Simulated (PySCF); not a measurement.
Working out the ionisation energy of S

S [Ne] 3s2 3p4 (3P) → S⁺ [Ne] 3s2 3p3 (4S). All numbers are calculated (PySCF 2.14, scalar relativity by spin-free X2C-1e, in ANO-RCC-VTZP (5s4p2d1f, 34 functions)). Frozen: [Ne]. Energies in hartree (1 hartree = 27.21139 eV):

```
            part    S (lower)   S⁺ (upper)
             UHF  -398.592975  -398.254138
CCSD correlation    -0.140418    -0.109081
             (T)    -0.004852    -0.003485
```

Problem. What does Hartree-Fock give?

Solution. (-398.254138) − (-398.592975) = 0.338837 hartree = 9.220 eV.

Problem. What do CCSD and CCSD(T) give?

Solution. The CCSD correlation energies differ by 0.031337 hartree = 0.853 eV and the triples by 0.001367 hartree = 0.037 eV, so CCSD gives 10.073 eV and CCSD(T) 10.110 eV.

Measured between the centres of the two terms (NIST): 10.336 eV, so CCSD(T) (valence) is off by -0.226 eV.

What remains against the reference includes basis incompleteness, the frozen core and higher excitations.
